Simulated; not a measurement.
Data sheet: ZrSe2 (DFT)

ZrSe$_{2}$:
```cif
data_Se2Zr
_chemical_formula_sum 'Zr1 Se2'
_space_group_name_H-M_alt 'P 1'
_space_group_IT_number 1
_cell_length_a 3.80067
_cell_length_b 3.80067
_cell_length_c 6.89004
_cell_angle_alpha 90.000
_cell_angle_beta 90.000
_cell_angle_gamma 120.000
loop_
_space_group_symop_operation_xyz
  'x, y, z'
loop_
_atom_site_label
_atom_site_type_symbol
_atom_site_fract_x
_atom_site_fract_y
_atom_site_fract_z
_atom_site_occupancy
Zr1 Zr 0.00000 0.00000 0.00000 1
Se1 Se 0.66667 0.33333 0.77042 1
Se2 Se 0.33333 0.66667 0.22958 1
```

Space group P-3m1 (No. 164), CdI2 type; conventional cell a = 3.801 Å, b = 3.801 Å, c = 6.890 Å, α = 90.00°, β = 90.00°, γ = 120.00°.

Method: plane-wave PAW PBE. Geometry: relaxed at this level of theory. Other levels are named where they apply.

**Cell and energy**

| Item | Value |
|---|---|
| Volume per atom | 28.73 Å³ |
| Density | 4.80 g/cm³ |
| Formation energy from the elements (no fitted shifts) | -1.36 eV/atom |

**Electronic structure**

| Item | Value |
|---|---|
| Band gap | 0.41 eV (indirect) |
| Valence-band maximum | at Γ |
| Conduction-band minimum | at L (3 equivalent valleys) |
| Smallest direct gap on the standard path | 1.11 eV |

Measured values beside these (the calculation is for a static lattice, so differences also hold thermal and zero-point effects unless the basis says static lattice):

```tsv
quantity	measured	PBE	basis and source
gap (eV)	1.18	0.41 (no spin–orbit coupling)	fundamental, indirect; temperature not stated; sources disagree; as given in Miłosz Rybak, Tomasz Woźniak, Magdalena Birowska et al., Nanomaterials (2022), arXiv:2210.12074
a (Å)	3.770	3.801	temperature not stated; as given in Torbjörn Björkman, The Journal of Chemical Physics (2014), arXiv:1406.2436
c (Å)	6.122	6.890	temperature not stated; as given in Torbjörn Björkman, The Journal of Chemical Physics (2014), arXiv:1406.2436
```

The PBE relaxation kept the symmetry of its start. The run is not spin-polarised. A crystal of weakly bound layers computed without a dispersion correction: the cell and the soft elastic constants depend strongly on that. The references are the lowest solids computed at this level, not always the standard phases. Spin–orbit coupling is left out wherever it is not named.

Potentials: the earlier of the program's two PAW sets.
